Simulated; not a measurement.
# BNH₃ (quartet): the correlation ladder at distance B1–H4 along a hydrogen transfer = 1.818 Å, cc-pVDZ, part 2 of 2

Gaussian basis; cc-pVDZ, core rule «outside noble gas», up to 2 orbitals frozen. The steps go on from the part before.

## (10) CASSCF and NEVPT2, 5 electrons in 5 orbitals

Contents of in.yaml:

```yaml
crystal:
  periodic: [false, false, false]
  atoms:
    - {symbol: B, position_ang: [-1.460432, 0.000000, 0.000000]}
    - {symbol: H, position_ang: [-2.057165, 1.033571, 0.000000]}
    - {symbol: H, position_ang: [-2.057165, -1.033571, 0.000000]}
    - {symbol: H, position_ang: [0.357568, 0.000000, 0.000000]}
    - {symbol: N, position_ang: [1.397568, 0.000000, 0.000000]}
basis:
  gaussian: {orbitals: cc-pVDZ}
magnetization: {spin_polarized: false, initial_magnetization: 3}
correlation: {method: sc_nevpt2, electrons: outside_noble_gas, active_space: {window: {electrons: 5, orbitals: 5}}}
```

Launch:

```console
> dft run in.yaml --threads 1 --pin off --events-out ev --progress --plain --max-ram 2393MiB
```

The log of the run:

```text
Functional definition: HF
  name "HF"
  cite "Fock, Z. Phys. 61, 126 (1930) doi:10.1007/BF01340294"
  parent pbe
  exchange = exact_x
  correlation = 0
398 factors; integrals over basis functions are off by at most 1.4e-3 eV
mean field evaluation 1: about -2194.7779 eV, gradient 1.2e1 eV
mean field evaluation 2: about -2194.7779 eV, gradient 1.2e1 eV
mean field evaluation 4: about -2195.8326 eV, gradient 1.5e0 eV
mean field evaluation 8: about -2195.8671 eV, gradient 9.7e-4 eV
mean field evaluation 16: about -2195.7241 eV, gradient 2.3e0 eV
mean field -2195.86709748 eV, -80.6966274203 hartree, gradient 2.5e-6 eV, S^2 3.750000; 2 other end points of the search recorded, 0 dependent functions left out
reference -2195.86709748 eV, -80.6966274203 hartree; 9, 6 occupied and 34, 37 virtual orbitals, 398 factors
state -2196.52174231 eV, -80.7206851740 hartree
state -2196.52174231 eV, -80.7206851740 hartree; corrected -2200.98991181 eV, -80.8848873743 hartree
Total energy: -2200.98991181 eV, -80.8848873743 hartree
```

It took 0.45 s on 1 thread of Arm Neoverse V2, shared host.

From the report: 11 determinants; active occupations 1.98, 1.00, 1.00, 1.00, 0.02.

## (11) CASSCF and NEVPT2, 11 electrons in 11 orbitals

in.yaml: that of step 10 with these lines changed.

```diff
@@ -11,2 +11,2 @@
 magnetization: {spin_polarized: false, initial_magnetization: 3}
-correlation: {method: sc_nevpt2, electrons: outside_noble_gas, active_space: {window: {electrons: 5, orbitals: 5}}}
+correlation: {method: sc_nevpt2, electrons: outside_noble_gas, active_space: {window: {electrons: 11, orbitals: 11}, shells: [{species: B, l: s, shell: 2}, {species: B, l: p, shell: 2}, {species: H, l: s, shell: 1}, {species: "N", l: s, shell: 2}, {species: "N", l: p, shell: 2}]}}
```

Same command.

The log of the run:

```text
Functional definition: HF
  name "HF"
  cite "Fock, Z. Phys. 61, 126 (1930) doi:10.1007/BF01340294"
  parent pbe
  exchange = exact_x
  correlation = 0
775 factors; integrals over basis functions are off by at most 1.5e-7 eV
mean field evaluation 1: about -2194.7779 eV, gradient 1.2e1 eV
mean field evaluation 2: about -2194.7779 eV, gradient 1.2e1 eV
mean field evaluation 4: about -2195.8326 eV, gradient 1.5e0 eV
mean field evaluation 8: about -2195.8671 eV, gradient 9.7e-4 eV
mean field evaluation 16: about -2195.7238 eV, gradient 2.3e0 eV
mean field -2195.86710519 eV, -80.6966277036 hartree, gradient 2.5e-6 eV, S^2 3.750000; 2 other end points of the search recorded, 0 dependent functions left out
reference -2195.86710519 eV, -80.6966277036 hartree; 9, 6 occupied and 34, 37 virtual orbitals, 775 factors
state -2197.55833994 eV, -80.7587794343 hartree
state -2197.55833994 eV, -80.7587794343 hartree; corrected -2201.11770826 eV, -80.8895838074 hartree
Total energy: -2201.11770826 eV, -80.8895838074 hartree
Checks for a lower state left out: starts, orbital_swaps
```

Run time: 9 s. Hardware: 1 thread of Arm Neoverse V2, shared host.

From the report: 27,312 determinants; active occupations 2.00, 1.98, 1.98, 1.97, 1.00, 1.00, 1.00, 0.03, 0.02, 0.02, 0.01.

## (12) How many determinants matter

Natural occupations of the CASSCF valence state about the gap (report; correlated orbitals 1 to 10): 1.997, 1.978, 1.978, 1.975, 1.000, 1.000, 1.000, 0.027, 0.017, 0.017. The count of effectively unpaired electrons, Σ n²(2 − n)², is 3.01; a single determinant of this spin has 3.

## (13) Misses and costs

The yardstick is UCCSDT(Q), where the cluster series has nearly closed. Rows without a time come out of other runs: HF, MP2 and CCSD of CCSD(T), CCSDT of CCSDT(Q), CASSCF and MRCISD of the multireference runs. The times of RCCSD(T), UCCSD(T) include forces.

Differences are taken before rounding.

| method | energy from the lowest RHF (meV) | from UCCSDT(Q) (meV) | time |
| --- | --- | --- | --- |
| RHF | 0.0 | +6271.7 |  |
| UHF | -285.3 | +5986.4 |  |
| RMP2 | -5065.2 | +1206.4 |  |
| UMP2 | -5070.7 | +1201.0 |  |
| CISD | -5778.2 | +493.4 | 9 s |
| RCCSD | -6147.8 | +123.8 |  |
| UCCSD | -6152.5 | +119.1 |  |
| RCCSD(T) | -6244.4 | +27.3 | 2.9 s |
| UCCSD(T) | -6245.9 | +25.8 | 3.1 s |
| BCCD(T) | -6244.3 | +27.4 | 1.5 s |
| RCCSDT | -6265.4 | +6.2 |  |
| UCCSDT | -6267.1 | +4.6 |  |
| RCCSDT(Q) | -6270.0 | +1.7 | 32 s |
| UCCSDT(Q) | -6271.7 | 0 | 27 s |
| CASSCF pair | -654.6 | +5617.0 |  |
| NEVPT2 pair | -5122.8 | +1148.9 | 0.45 s |
| MRCISD pair | -5842.3 | +429.4 |  |
| MRCISD+Q pair | -6251.2 | +20.5 | 0.96 s |
| CASSCF valence | -1691.2 | +4580.4 |  |
| NEVPT2 valence | -5250.6 | +1021.1 | 9 s |

Among the levels timed on like hardware and quicker than the yardstick, those that no quicker one beats, quickest first: NEVPT2 pair (0.45 s, +1148.9 meV); MRCISD+Q pair (0.96 s, +20.5 meV).

## (14) What came out

The summary covers parts 1 to 2.

```
                         quantity                                                                  value
   UCCSDT(Q) below the RHF energy                                                             -6.2717 eV
              RMP2 from UCCSDT(Q)                                                            +1206.4 meV
              UMP2 from UCCSDT(Q)                                                            +1201.0 meV
             RCCSD from UCCSDT(Q)                                                             +123.8 meV
          RCCSD(T) from UCCSDT(Q)                                                              +27.3 meV
          UCCSD(T) from UCCSDT(Q)                                                              +25.8 meV
         RCCSDT(Q) from UCCSDT(Q)                                                               +1.7 meV
       NEVPT2 pair from UCCSDT(Q)                                                            +1148.9 meV
     MRCISD+Q pair from UCCSDT(Q)                                                              +20.5 meV
    NEVPT2 valence from UCCSDT(Q)                                                            +1021.1 meV
levels within 1 kcal/mol (43 meV)  RCCSD(T), UCCSD(T), BCCD(T), RCCSDT, UCCSDT, RCCSDT(Q), MRCISD+Q pair
                    T1 diagnostic                                                                  0.023
   effectively unpaired electrons                                                                   3.01
```

RCCSD(T) misses by +27.3 meV, 0.4 % of the correlation energy. One determinant dominates. Of the multireference levels listed MRCISD+Q pair comes nearest in total energy (+20.5 meV), which doesn't show that its space is the better one. These misses are within one basis, not against nature; the frozen cores of restricted and unrestricted runs differ, which can shift their rows.

MRCISD+Q pair reaches 20.5 meV from the reference in 0.96 s, where UCCSDT(Q) took 27 s; the quickest level in the cost chart, NEVPT2 pair, takes 0.45 s and misses by 1148.9 meV.
